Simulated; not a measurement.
For spinel ZnGa₂O₄, RPBE (PAW) gives:

| Property | Result |
|---|---|
| equilibrium lattice constant a | 8.529 Å |
| bulk modulus B0 | 155 GPa |
| cohesive energy | 4.00 eV/atom |

Problem. What does r²SCAN-D4 (PAW) give for the same quantities?

Solution. 
- lattice constant a: 8.304 Å (drops by 2.6 %)
- bulk modulus: 202 GPa (grows by 30 %)
- cohesive energy: 4.77 eV/atom (goes up by 0.77 eV/atom)

For comparison: lattice constant a 8.336 Å (measured, temperature not stated, not corrected to a static lattice; as tabulated in Errandonea et al. (2009), arXiv:1005.0264).

Changes are worked out from the printed values.

Unless a cell is named, each level is at its own relaxed cell (RPBE 11.08, r²SCAN-D4 10.23 Å³/atom).

The program's density-functional and Hartree–Fock values are scalar-relativistic unless marked +SOC, with PAW data made under PBE.
